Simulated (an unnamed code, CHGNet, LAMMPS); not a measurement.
Ladder of methods for the elastic constant C12 of hcp Mg

Reference value: 25.9 GPa (measured, 0 K, extrapolated to 0 K; zero-point effects included; as tabulated in Ibrahim et al. (2023), arXiv:2305.03577).

```csv
level (code),value (GPa),cell (Å³/atom),difference (%)
Finnis–Sinclair EAM Mg_mm.eam.fs (LAMMPS),26.1,22.76,+0.8
Lennard-Jones jacobson2022 (LAMMPS),63.0,22.97,+143
CHGNet 0.3.0,30.6,22.85,+18.1
LDA (unnamed code),26.6,21.61,+2.7
BLYP (unnamed code),20.4,23.45,-21
PBE (unnamed code),24.2,22.95,-6.6
PBEsol (unnamed code),25.1,22.51,-3.1
revPBE (unnamed code),23.0,23.56,-11.2
RPBE (unnamed code),22.8,23.70,-12.0
PBE-D3(BJ) (unnamed code),26.6,21.72,+2.7
r²SCAN (unnamed code),26.0,22.57,+0.4
r²SCAN+rVV10 (unnamed code),26.3,22.46,+1.5
```

Once the reference is moved by up to 5.0 % (a margin picked here for doubts on the reference and the settings, and for temperature and zero-point motion) and values within 1.7 % count as equal, the nearest can be r²SCAN (+0.4 %), Finnis–Sinclair EAM Mg_mm.eam.fs (+0.8 %), r²SCAN+rVV10 (+1.5 %), LDA (+2.7 %), PBE-D3(BJ) (+2.7 %), PBEsol (-3.1 %) or PBE (-6.6 %). Of all the levels in the table, Lennard-Jones jacobson2022 (+143 %) misses by most.

The measured value isn't corrected to a static lattice, so vibrations enter the comparison.  PBE-D3(BJ): the dispersion coefficients are held fixed in the derivatives. Each level is taken at its own relaxed cell. Cutoffs differ between the levels. The unnamed code's density-functional and Hartree–Fock values are scalar-relativistic unless marked +SOC, with PAW data made under PBE.

Empirical potentials (Finnis–Sinclair EAM Mg_mm.eam.fs, Lennard-Jones jacobson2022) are fitted to chosen data: where that held the value shown, agreement is built in, and what lay outside the fit can be far off. Machine-learned potentials (CHGNet 0.3.0) are trained on DFT data: a solid inside that data is no test of them.

Differences are worked out from the printed values.

The unnamed code is a first-principles code.
